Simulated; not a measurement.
For rock-salt SnTe (cubic form, which distorts at low temperature), PBE (PAW) gives:

```
Property                         Result
-----------------------------  --------
lattice constant a              6.410 Å
bulk modulus                   40.0 GPa
band gap at the measured cell   0.00 eV
```

Q: What does Hartree–Fock (plane waves, PAW) give for the same quantities?

A: 
- lattice constant a: 6.665 Å (increases by 4.0 %)
- bulk modulus: 35.3 GPa (falls by 12 %)
- band gap at the measured cell: 3.64 eV (rises by 3.64 eV)

For comparison: lattice constant a 6.316 Å (measured, room temperature, not corrected to a static lattice; as tabulated in Maiti et al. (2022), arXiv:2109.01420); bulk modulus 37.8 GPa (measured, temperature not stated, not corrected to a static lattice; as tabulated in Toher et al. (2017), arXiv:1611.05714); band gap 0.3 eV (measured, 4 K, zero-point motion not removed, bulk gap, ARPES or transport; rounded; as tabulated in Ando (2013), arXiv:1304.5693).

Changes are worked out from the printed values.

Unless a cell is named, each level is at its own relaxed cell (PBE 32.92, Hartree–Fock 37.00 Å³/atom).

Levels without +SOC have no spin–orbit coupling; where heavier elements are present it shifts gaps, mostly down, and can invert bands. PBE's zero stands for a gap too small to settle here: on the 10 × 10 × 10 k-mesh, 0.08 eV still separates the filled from the empty bands, and the bands may come closer between mesh points. Density-functional gaps are differences of (generalised) Kohn–Sham levels.

Caveats: symmetry holds this phase in the static calculation, where it need not be a minimum (PBE, Hartree–Fock); Hartree–Fock's cell is over a tenth larger in volume than the measured one, in the same rock-salt structure; the method leaves out electron correlation, and with it dispersion. The program's density-functional and Hartree–Fock values are scalar-relativistic unless marked +SOC, with PAW data made under PBE.

The program is an electronic-structure code.
